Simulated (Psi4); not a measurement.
**BLYP/6-311+G(d,p) run of C3H3N (SMILES C=CC#N)**

Aim: the vertical ionisation energy of C3H3N at BLYP/6-311+G**, from 2 runs. 

The calculation is run with Psi4 1.11.

**Experimental background.**

NIST CCCBDB quotes, for the gas: dipole moment 3.87 D.

The runs below are set against these values where they give the same quantity.

## (1) The molecule

The species is C3H3N (7 atoms), meant as a singlet with charge 0. As SMILES, `C=CC#N`. Geometry: relaxed at PBE0-D4/def2-TZVP.

Bond lengths: C1–C2 1.329 Å, C2–C3 1.423 Å, C3–N4 1.152 Å, C1–H5 1.083 Å, C1–H6 1.083 Å, C2–H7 1.085 Å. Angles: C1–C2–C3 122.7°, C2–C3–N4 178.9°, C1–C2–H7 121.5°, C3–C2–H7 115.8°, C2–C1–H5 121.6°, C2–C1–H6 120.6°, H5–C1–H6 117.9°.

## (2) Energy and gradient at BLYP/6-311+G(d,p)

Input file c3h3n.json:

```json
{
  "schema_name": "qcschema_input",
  "schema_version": 1,
  "molecule": {
    "schema_name": "qcschema_molecule",
    "schema_version": 2,
    "symbols": ["C", "C", "C", "N", "H", "H", "H"],
    "geometry": [-1.02203948, 1.56762231, -0.66246239, 0.70218443, 0.19883698, 0.54690564, 0.7810616, -2.48665281, 0.41352877, 0.87894942, -4.65959219, 0.33142017, -2.46539339, 0.69294367, -1.82037318, -1.02139697, 3.60826196, -0.51496927, 2.14663439, 1.07856119, 1.70595026],
    "molecular_charge": 0,
    "molecular_multiplicity": 1,
    "fix_symmetry": "c1"
  },
  "driver": "gradient",
  "model": {
    "method": "blyp",
    "basis": "6-311+G**"
  },
  "keywords": {
    "puream": true,
    "e_convergence": 1e-09,
    "d_convergence": 1e-08,
    "scf_type": "pk",
    "dft_radial_points": 99,
    "dft_spherical_points": 590
  }
}
```

Command:

```sh
psi4 --qcschema c3h3n.json -n 1 --memory 2200MB
```

stdout:

```text
[...]
  Running in c1 symmetry.
[...]
  Nuclear repulsion =   90.529370688285738
[...]
  Multiplicity = 1
[...]
  Nalpha       = 14
  Nbeta        = 14
[...]
    Number of basis functions: 106
[...]
   @RKS iter   1:  -170.36690440306384   -2.84395e-01   8.92412e-03 ADIIS/DIIS
[...]
   @RKS iter  13:  -170.82575586110084   -6.25278e-13   3.03840e-09 DIIS
[...]
    Orbital Energies [Eh]
    ---------------------
    Doubly Occupied:
       1A    -14.007697     2A     -9.964847     3A     -9.949221
       4A     -9.947608     5A     -0.834470     6A     -0.746878
       7A     -0.598817     8A     -0.489936     9A     -0.436365
      10A     -0.372654    11A     -0.346472    12A     -0.316369
      13A     -0.305036    14A     -0.265128
[...]
  @RKS Final Energy:  -170.82575586110084
   => Energetics <=
    Nuclear Repulsion Energy =             90.5293706882857379
    One-Electron Energy =                -408.1320204589073910
    Two-Electron Energy =                 170.9643141925414511
    DFT Exchange-Correlation Energy =     -24.1874202830206144
    Empirical Dispersion Energy =           0.0000000000000000
    VV10 Nonlocal Energy =                  0.0000000000000000
    Total Energy =                       -170.8257558611008449
[...]
 Multipole Moments:
 ------------------------------------------------------------------------------------
     Multipole            Electronic (a.u.)      Nuclear  (a.u.)        Total (a.u.)
 ------------------------------------------------------------------------------------
 L = 1.  Multiply by 2.5417464519 to convert [e a0] to [Debye]
 Dipole X            :          0.9554902           -1.1285732           -0.1730830
 Dipole Y            :         -3.0556292            4.5956901            1.5400610
 Dipole Z            :          0.5048692           -0.5253293           -0.0204602
 Magnitude           :                                                    1.5498916
[...]
  -Total Gradient:
     Atom            X                  Y                   Z
    ------   -----------------  -----------------  -----------------
       1        0.009322470473    -0.008922614851     0.006429995139
       2       -0.008576812017     0.007068419981    -0.006001728020
       3        0.000335602852    -0.029384431575    -0.001854531156
       4       -0.001695328068     0.036818061026     0.001362269009
       5        0.003367981085     0.001083500514     0.002630723599
       6        0.000608130559    -0.004531776564     0.000137771830
       7       -0.003362139925    -0.002130543661    -0.002704528338
[...]
```

The result, in JSON:

```text
{
 "driver": "gradient",
 "model": {
  "method": "blyp",
  "basis": "6-311+G**"
 },
 "success": true,
 "return_result": [0.009322470473447184, -0.008922614851143693, 0.006429995139187572, -0.008576812016824462, 0.007068419981449156, -0.006001728020160926, 0.00033560285193593234, -0.02938443157510312, -0.0018545311560628237, -0.0016953280684971483, 0.03681806102605234, 0.001362269009284052, 0.0033679810854392866, 0.0010835005140271414, 0.0026307235994106892, 0.0006081305588773474, -0.0045317765644954655, 0.00013777183039893545, -0.00336213992547027, -0.0021305436607072653, -0.002704528338087542],
 "properties": {
  "calcinfo_nbasis": 106,
  "calcinfo_nmo": 106,
  "calcinfo_nalpha": 14,
  "calcinfo_nbeta": 14,
  "calcinfo_natom": 7,
  "nuclear_repulsion_energy": 90.52937068828574,
  "return_energy": -170.82575586110084,
  "return_gradient": [0.009322470473447184, -0.008922614851143693, 0.006429995139187572, -0.008576812016824462, 0.007068419981449156, -0.006001728020160926, 0.00033560285193593234, -0.02938443157510312, -0.0018545311560628237, -0.0016953280684971483, 0.03681806102605234, 0.001362269009284052, 0.0033679810854392866, 0.0010835005140271414, 0.0026307235994106892, 0.0006081305588773474, -0.0045317765644954655, 0.00013777183039893545, -0.00336213992547027, -0.0021305436607072653, -0.002704528338087542],
  "scf_one_electron_energy": -408.1320204589074,
  "scf_two_electron_energy": 170.96431419254145,
  "scf_xc_energy": -24.187420283020614,
  "scf_dipole_moment": [-0.17308297718240861, 1.5400609654864912, -0.02046018136926475],
  "scf_total_energy": -170.82575586110084,
  "scf_total_gradient": [0.009322470473447184, -0.008922614851143693, 0.006429995139187572, -0.008576812016824462, 0.007068419981449156, -0.006001728020160926, 0.00033560285193593234, -0.02938443157510312, -0.0018545311560628237, -0.0016953280684971483, 0.03681806102605234, 0.001362269009284052, 0.0033679810854392866, 0.0010835005140271414, 0.0026307235994106892, 0.0006081305588773474, -0.0045317765644954655, 0.00013777183039893545, -0.00336213992547027, -0.0021305436607072653, -0.002704528338087542],
  "scf_iterations": 13
 }
}
```

Run time: 20 s. Hardware: 1 thread of AMD EPYC 9R45 (Zen 5), shared host; peak memory 0.98 GiB.

## (3) The doublet cation at the same level

Input file calc.inp:

```
memory 2.2 GB

molecule {
  1 2
  C     -1.02203948     1.56762231    -0.66246239
  C      0.70218443     0.19883698     0.54690564
  C      0.78106160    -2.48665281     0.41352877
  N      0.87894942    -4.65959219     0.33142017
  H     -2.46539339     0.69294367    -1.82037318
  H     -1.02139697     3.60826196    -0.51496927
  H      2.14663439     1.07856119     1.70595026
  units bohr
  symmetry c1
}

set basis 6-311+G**
set reference uks
set puream true
set e_convergence 1e-09
set d_convergence 1e-08
set scf_type pk
set dft_radial_points 99
set dft_spherical_points 590
set maxiter 100

result, w = gradient("blyp", return_wfn=True)
oeprop(w, "DIPOLE", "QUADRUPOLE", "LOWDIN_CHARGES", title="BLYP")
```

Command:

```sh
psi4 -i calc.inp -o calc.out -n 1
```

calc.out:

```text
[...]
  Running in c1 symmetry.
[...]
  Nuclear repulsion =   90.529370688285738
[...]
  Multiplicity = 2
[...]
  Nalpha       = 14
  Nbeta        = 13
[...]
    Number of basis functions: 106
[...]
   @UKS iter   1:  -170.19924989118368   -1.16740e-01   6.56854e-03 DIIS/ADIIS
[...]
   @UKS iter  14:  -170.43627939383967   -9.89075e-12   7.90821e-09 DIIS
[...]
   @S^2 Observed:                7.546865832E-01
[...]
  @UKS Final Energy:  -170.43627939383967
   => Energetics <=
    Nuclear Repulsion Energy =             90.5293706882857379
    One-Electron Energy =                -400.5000890868407168
    Two-Electron Energy =                 163.4210471877623831
    DFT Exchange-Correlation Energy =     -23.8866081830470485
    Empirical Dispersion Energy =           0.0000000000000000
    VV10 Nonlocal Energy =                  0.0000000000000000
    Total Energy =                       -170.4362793938396692
  UHF NO Occupations:
  HONO-2 :   12  A 1.9998071
  HONO-1 :   13  A 1.9982225
[...]
  -Total Gradient:
     Atom            X                  Y                   Z
    ------   -----------------  -----------------  -----------------
       1        0.049244996050    -0.035086134143     0.034829838775
       2       -0.050545156976     0.057121853589    -0.034233830391
       3        0.004393992843    -0.091556324559    -0.003253011178
       4       -0.003367887430     0.077175707081     0.002998404652
       5        0.005581352817     0.001462278195     0.004339314969
       6        0.000481718969    -0.006995074885    -0.000138149969
       7       -0.005789110382    -0.002121772049    -0.004542599962
[...]
 Multipole Moments:
 ------------------------------------------------------------------------------------
     Multipole            Electronic (a.u.)      Nuclear  (a.u.)        Total (a.u.)
 ------------------------------------------------------------------------------------
 L = 1.  Multiply by 2.5417464519 to convert [e a0] to [Debye]
 Dipole X            :          0.7724968           -1.1285732           -0.3560765
 Dipole Y            :         -2.6125788            4.5956901            1.9831113
 Dipole Z            :          0.3979485           -0.5253293           -0.1273808
 Magnitude           :                                                    2.0188479
 L = 2.  Multiply by 1.3450342976 to convert [e a0^2] to [Debye ang]
 Quadrupole XX       :        -41.0617828           28.0170503          -13.0447325
 Quadrupole XY       :         42.1484964          -43.8182675           -1.6697711
[...]
```

Wall time 31 s (1 thread of AMD EPYC 9R45 (Zen 5), shared host); peak memory 0.98 GiB.

## (4) Summary of results

Level: BLYP/6-311+G**.

| quantity | value |
| --- | --- |
| singlet C3H3N: total energy | -170.82576 Eh |
| singlet C3H3N: dipole moment | 3.94 D |
| singlet C3H3N: HOMO energy | -7.21 eV |
| singlet C3H3N: LUMO energy | -2.59 eV |
| singlet C3H3N: HOMO–LUMO gap | 4.63 eV |
| singlet C3H3N: largest force on an atom | 1.897 eV/Å |
| doublet cation: total energy | -170.43628 Eh |
| doublet cation: HOMO energy (highest over α and β) | -15.06 eV |
| doublet cation: LUMO energy (lowest over α and β) | -14.02 eV |
| doublet cation: ⟨S²⟩ | 0.755 |
| doublet cation: largest force on an atom | 4.716 eV/Å |
| vertical ionisation energy (to the doublet cation) | 10.598 eV |

In words: Removing an electron at fixed nuclei costs 10.60 eV (1023 kJ/mol). The largest force (singlet C3H3N) is 1.90 eV/Å: the shape isn't a stationary point for this species at this level. The negative HOMO energy of the first species, 7.21 eV, lies 3.38 eV below that difference. At BLYP/6-311+G**: Experiment gives 3.87 D for the dipole moment (NIST CCCBDB), so the computed value is 0.07 D (1.8 %) too high.
